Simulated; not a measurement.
**Band gap of rock-salt ScN: levels of theory against measurement**

Reference value: 0.9 ± 0.1 eV (measured, temperature not stated, not corrected to a static lattice, indirect Γ-X, our sources range from 0.90 to 1.30; as tabulated in Qteish et al. (2006), arXiv:cond-mat/0611435).

Problem. What do LDA, BLYP, PBE, PBE-D3(BJ), r²SCAN, B3LYP (VWN-RPA form), HSE06, r²SCAN0, Hartree–Fock give, and how far is each from the reference?

Solution. 
| level (code) | value (eV) | cell (Å³/atom) | difference (eV) |
|---|---|---|---|
| LDA | 0.00 | 11.40 | -0.90 |
| BLYP | 0.09 (indirect) | 11.40 | -0.81 |
| PBE | 0.00 | 11.40 | -0.90 |
| PBE-D3(BJ) | 0.00 | 11.17 | -0.90 |
| r²SCAN | 0.33 (indirect) | 11.40 | -0.57 |
| B3LYP (VWN-RPA form) | 1.36 (indirect) | 11.40 | +0.46 |
| HSE06 | 0.92 (indirect) | 11.40 | +0.02 |
| r²SCAN0 | 1.86 (indirect) | 11.40 | +0.96 |
| Hartree–Fock | 7.97 (indirect) | 11.40 | +7.07 |

The levels aren't ranked against this reference (sources at odds).

Density-functional gaps are differences of (generalised) Kohn–Sham levels of a static lattice; semilocal ones lie below quasiparticle gaps as a rule. Measured gaps hold zero-point and thermal shifts unless a correction is named. A gap of zero means that the bands touch or overlap; how far they overlap is not shown.  Values are at the measured cell; PBE-D3(BJ) at the level's own equilibrium cell. Cutoffs and k meshes differ between the levels. The program's density-functional and Hartree–Fock values are scalar-relativistic unless marked +SOC, with PAW data made under PBE.

Differences are worked out from the printed values.

The program is an electronic-structure code.
